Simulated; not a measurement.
We consider PbCl2 (Pnma, No. 62), described by r²SCAN-D4 (plane waves, PAW).

Settings: plane-wave cutoff 560 eV, 8×6×4 k mesh (along the axes of the cell as run), Fermi–Dirac smearing 0.01 eV, scalar-relativistic PAW data made under PBE.

The cell is scaled about its equilibrium volume:

Shape and atoms are relaxed at each volume.

```tsv
V (Å³/atom)	P (GPa)	direct gap at Γ (eV)	smallest gap on the k mesh (eV)
25.231	1.28	4.612	4.283
25.757	0.56	4.649	4.310
26.283	0.01	4.682	4.317
26.808	-0.23	4.726	4.314
27.334	-0.60	4.757	4.297
```

The fundamental gap (4.30 eV at the equilibrium volume, with added k points) lies elsewhere than Γ–Γ.

Measured, for comparison: band gap 4.86 eV (temperature not stated, not corrected to a static lattice; as tabulated in Jishi et al. (2016), arXiv:1606.03425).

Note: the bulk modulus comes from volumes at which shape and atoms were relaxed.

Spin–orbit coupling is not included; with these elements it can move the gap by several tenths of an eV or more.

The program is a quantum-chemistry and plane-wave code.
